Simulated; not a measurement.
# C2H5NS: a spread of methods and bases, part 2 of 2

Gaussian basis; the settings change from run to run. Earlier steps stand in the parts before.

## (9) revPBE0/aug-cc-pVDZ

Set apart from the defaults: unrestricted orbitals, a point charge of 1.00 e beside it, D4 dispersion.

in.yaml

```yaml
crystal:
  periodic: [false, false, false]
  atoms:
    - {symbol: C, position_ang: [-0.188189, 1.092012, -0.937644]}
    - {symbol: S, position_ang: [1.194456, -0.012041, -0.649517]}
    - {symbol: C, position_ang: [0.552645, -0.988780, 0.634909]}
    - {symbol: N, position_ang: [-0.603519, -0.830875, 1.123878]}
    - {symbol: H, position_ang: [0.113323, 1.765326, -1.739635]}
    - {symbol: H, position_ang: [-0.412788, 1.656627, -0.033915]}
    - {symbol: H, position_ang: [-1.068844, 0.523168, -1.232283]}
    - {symbol: H, position_ang: [1.279311, -1.744721, 0.953086]}
    - {symbol: H, position_ang: [-0.777797, -1.506915, 1.864120]}
basis:
  gaussian: {orbitals: aug-cc-pVDZ, point_charges: [{charge: 1.00, position_ang: [4.596, 0.596, -0.389]}]}
magnetization: {spin_polarized: true, initial_magnetization: 0}
hamiltonian: {xc: {name: revPBE0}, dispersion: d4}
output: {forces: true}
```

On the command line:

```sh
> dft run in.yaml --threads 2 --pin off --events-out ev --progress --plain --max-ram 4352MiB
```

Output:

```text
Functional definition: revPBE0
  name "revPBE0"
  cite "Zhang & Yang, Phys. Rev. Lett. 80, 890 (1998) doi:10.1103/PhysRevLett.80.890"
  cite "Adamo & Barone, J. Chem. Phys. 110, 6158 (1999) doi:10.1063/1.478522"
  cite "Perdew, Burke & Ernzerhof, Phys. Rev. Lett. 77, 3865 (1996) doi:10.1103/PhysRevLett.77.3865"
  parameter a = 0.25
  parameter kappa = 1.245
  parameter beta = 0.06672455060314922
  exchange = (1 - a)*pbe_x(kappa = kappa, mu = beta*pi^2/3) + a*exact_x
  correlation = pbe_c(beta = beta)
1405 factors; integrals over basis functions are off by at most 7.8e-4 eV
mean field evaluation 1: about -14469.4950 eV, gradient 4.4e1 eV
mean field evaluation 2: about -14407.7110 eV, gradient 9.1e1 eV
mean field evaluation 4: about -14477.6029 eV, gradient 9.1e0 eV
mean field evaluation 8: about -14478.1862 eV, gradient 5.4e-1 eV
mean field evaluation 16: about -14478.1879 eV, gradient 1.2e-4 eV
mean field -14478.18788321 eV, -532.0635910397 hartree, gradient 2.0e-5 eV, S^2 0.000000; 0 other end points of the search recorded, 0 dependent functions left out
the calculation of the forces begins
reference -14478.18795189 eV, -532.0635935638 hartree; 20, 20 occupied and 121, 121 virtual orbitals, 1405 factors
Total energy: -14478.60590371 eV, -532.0789530099 hartree
Atom 0 at    -0.188189     1.092012    -0.937644 Å, force    -0.061886     0.440294    -0.070390 eV/Å
Atom 1 at     1.194456    -0.012041    -0.649517 Å, force     0.643101     0.146896    -0.516086 eV/Å
Atom 2 at     0.552645    -0.988780     0.634909 Å, force     0.037488    -0.555148     0.733317 eV/Å
Atom 3 at    -0.603519    -0.830875     1.123878 Å, force    -0.066135     0.308212    -0.198179 eV/Å
Atom 4 at     0.113323     1.765326    -1.739635 Å, force     0.000761     0.145749    -0.174343 eV/Å
Atom 5 at    -0.412788     1.656627    -0.033915 Å, force    -0.017781     0.104212     0.180886 eV/Å
Atom 6 at    -1.068844     0.523168    -1.232283 Å, force    -0.082488    -0.216850    -0.081111 eV/Å
Atom 7 at     1.279311    -1.744721     0.953086 Å, force     0.128885    -0.203151     0.069905 eV/Å
Atom 8 at    -0.777797    -1.506915     1.864120 Å, force    -0.083527    -0.132561     0.076112 eV/Å
Dipole moment:    -0.503294    -0.152095     0.121215 e Å
```

Wall time 5.5 s (2 threads of Arm Neoverse V2, shared host).

Largest force 0.921 eV/Å, dipole 2.59 D, ⟨S²⟩ 0.000.

## (10) r2SCAN50/STO-3G

This run has multiplicity 3, restricted open-shell orbitals, atoms shaken by 0.08 Å.

in.yaml

```yaml
crystal:
  periodic: [false, false, false]
  atoms:
    - {symbol: C, position_ang: [-0.244129, 1.011179, -0.902190]}
    - {symbol: S, position_ang: [1.185806, -0.007285, -0.615958]}
    - {symbol: C, position_ang: [0.401103, -1.082372, 0.556458]}
    - {symbol: N, position_ang: [-0.611520, -0.780282, 1.154763]}
    - {symbol: H, position_ang: [0.080024, 1.733300, -1.674495]}
    - {symbol: H, position_ang: [-0.400509, 1.737465, -0.028819]}
    - {symbol: H, position_ang: [-1.122503, 0.438122, -1.323979]}
    - {symbol: H, position_ang: [1.374194, -1.816864, 0.920287]}
    - {symbol: H, position_ang: [-0.787580, -1.476351, 1.720729]}
basis:
  gaussian: {orbitals: STO-3G}
magnetization: {spin_polarized: false, initial_magnetization: 2}
hamiltonian: {xc: {name: r2SCAN50}}
output: {forces: true}
```

Launched as before.

Output:

```text
Functional definition: r2SCAN50
  name "r2SCAN50"
  cite "Bursch, Neugebauer, Ehlert & Grimme, J. Chem. Phys. 156, 134105 (2022) doi:10.1063/5.0086040"
  cite "Furness, Kaplan, Ning, Perdew & Sun, J. Phys. Chem. Lett. 11, 8208 (2020) doi:10.1021/acs.jpclett.0c02405"
  cite "Furness, Kaplan, Ning, Perdew & Sun, J. Phys. Chem. Lett. 11, 9248 (2020) doi:10.1021/acs.jpclett.0c03077"
  parent r2scan
  parameter a = 0.5
  parameter k0 = 0.174
  parameter k1 = 0.065
  parameter a1 = 4.9479
  exchange = (1 - a)*r2scan_x(k0 = k0, k1 = k1, a1 = a1) + a*exact_x
  correlation = r2scan_c
375 factors; integrals over basis functions are off by at most 3.3e-5 eV
mean field evaluation 1: about -14302.1302 eV, gradient 2.4e1 eV
mean field evaluation 2: about -14302.1893 eV, gradient 2.4e1 eV
mean field evaluation 4: about -14304.2490 eV, gradient 1.2e1 eV
mean field evaluation 8: about -14305.5614 eV, gradient 3.7e0 eV
mean field evaluation 16: about -14305.6358 eV, gradient 5.2e-3 eV
mean field evaluation 32: about -14305.5146 eV, gradient 1.2e0 eV
mean field -14305.63582567 eV, -525.7224198851 hartree, gradient 1.4e-5 eV, S^2 2.000000; 2 other end points of the search recorded, 0 dependent functions left out
the calculation of the forces begins
reference -14305.63582910 eV, -525.7224200112 hartree; 21, 19 occupied and 8, 10 virtual orbitals, 375 factors
Total energy: -14305.63582910 eV, -525.7224200112 hartree
Atom 0 at    -0.244129     1.011179    -0.902190 Å, force    -0.131809     2.658431    -0.886211 eV/Å
Atom 1 at     1.185806    -0.007285    -0.615958 Å, force    -0.685269    -0.409701     0.652614 eV/Å
Atom 2 at     0.401103    -1.082372     0.556458 Å, force    19.687781    -7.349669   -10.896622 eV/Å
Atom 3 at    -0.611520    -0.780282     1.154763 Å, force   -10.952480    11.008248     5.271963 eV/Å
Atom 4 at     0.080024     1.733300    -1.674495 Å, force    -0.423799    -0.648755    -0.065274 eV/Å
Atom 5 at    -0.400509     1.737465    -0.028819 Å, force    -0.683469    -2.215829    -1.163556 eV/Å
Atom 6 at    -1.122503     0.438122    -1.323979 Å, force     1.014336     1.095299     1.300513 eV/Å
Atom 7 at     1.374194    -1.816864     0.920287 Å, force    -3.958779     2.997962     0.046105 eV/Å
Atom 8 at    -0.787580    -1.476351     1.720729 Å, force    -3.866512    -7.135986     5.740468 eV/Å
Dipole moment:     0.038696    -0.020633    -0.081672 e Å
```

It took 2.6 s on 2 threads of Arm Neoverse V2, shared host.

Largest force 23.672 eV/Å, dipole 0.45 D.

## (11) All runs side by side

```
               level  charge  multiplicity               geometry  functions  energy (eV)   time
        wB97/cc-pVDZ       0             3                relaxed         85   -14475.104   33 s
      wB97/def2-TZVP       0             1                 shaken        160   -14480.973  5.5 s
CAM-B3LYP/cc-pVTZ-DK       0             1                relaxed        194   -14511.893    4 s
   B97M-V/def2-TZVPD       0             1                relaxed        202   -14479.291   10 s
    HSE06/def2-mTZVP       0             1                relaxed         94   -14473.145  0.9 s
     r2SCANh/pcseg-2       0             1                relaxed        194   -14479.268  3.7 s
     PBEsol/def2-SVP      -1             2                relaxed         85   -14430.233    7 s
 revPBE0/aug-cc-pVDZ       0             1  relaxed, point charge        141   -14478.606  5.5 s
     r2SCAN50/STO-3G       0             3                 shaken         29   -14305.636  2.6 s
```

## (12) What came out

The summary covers parts 1 to 2.

| quantity | value |
| --- | --- |
| runs | 9 |
| quickest | HSE06/def2-mTZVP, 0.9 s |
| slowest | wB97/cc-pVDZ, 33 s |
| spread of total energies, same state and geometry | 38.7 eV |
| dipole, same state and geometry | 0.38 to 0.58 D |

**Reading.** Run time spans a factor of 37, from HSE06/def2-mTZVP to wB97/cc-pVDZ. The jobs differ in tasks and options as well as level. The totals spread over 39 eV; they can't be compared across methods or bases. Some of these runs are scalar-relativistic and others not, which shifts the totals of all-electron atoms past neon by eV; core potentials, where a basis has them, take the core out of the total altogether. At the PBE0-D4/def2-TZVP geometry and in the same state, runs without warnings or point charges leave forces up to 0.39 eV/Å (CAM-B3LYP/cc-pVTZ-DK), against 5.2 eV/Å where the atoms were moved.
